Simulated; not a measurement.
## Data sheet: Eu (DFT)

Eu:
```yaml
crystal:
  lattice:
    - [-2.19181, 2.19181, 2.19181]
    - [2.19181, -2.19181, 2.19181]
    - [2.19181, 2.19181, -2.19181]
  atoms:
    - { symbol: Eu, position: [0.00000, 0.00000, 0.00000], spin: 7.3 }
```

Space group Im-3m (No. 229), bcc (W type); conventional cell a = 4.384 Å, b = 4.384 Å, c = 4.384 Å, α = 90.00°, β = 90.00°, γ = 90.00°.

Method: the unnamed program at the PBE level (PAW). The cell and atoms are relaxed at this level. Other levels are named where they apply.

### Cell and energy

```yaml
volume_per_atom: 42.12 Å³
density: 5.99 g/cm³
```

### Electronic structure

```yaml
electronic_character: metallic (no gap)
Density of states at the Fermi level: 1.2 states/eV per atom (mean over ±0.08 eV)
```

### Magnetism

```yaml
magnetic_order: ferromagnetic
net_moment: 7.26 μB per atom
```

### Mechanics

```yaml
Bulk modulus (Birch–Murnaghan fit): 139 kbar
Pressure derivative B′: 3.7
Elastic constants (relaxed ions, GPa): C11 = 15.1, C12 = 13.3, C44 = 16.5
mechanical_stability: stable (all eigenvalues of C positive)
```

Measured values beside these (the calculation is for a static lattice, so differences also hold thermal and zero-point effects unless the basis says static lattice):

| quantity | measured | PBE | basis and source |
|---|---|---|---|
| B₀ (GPa) | 10.9 | 13.9 | room temperature; as given in arXiv:1012.3782 |

Symmetry was held in the PBE relaxation. Spin order of the final state: ferromagnetic, chosen from 3 collinear starts compared on coarse meshes (ties went to the first, and starts can fall back to one state), not a proven ground state. Textbook magnetic order: helical. Caveat: open 4f shells can settle in a state that is not the lowest. No Hubbard U is applied. As this level gives no gap, shear constants depend on the k-mesh and smearing (Fermi–Dirac, 0.1 eV here). Scalar-relativistic: spin–orbit coupling is off unless named, which matters more the heavier the elements.

Potentials: the later of the program's two PAW sets.
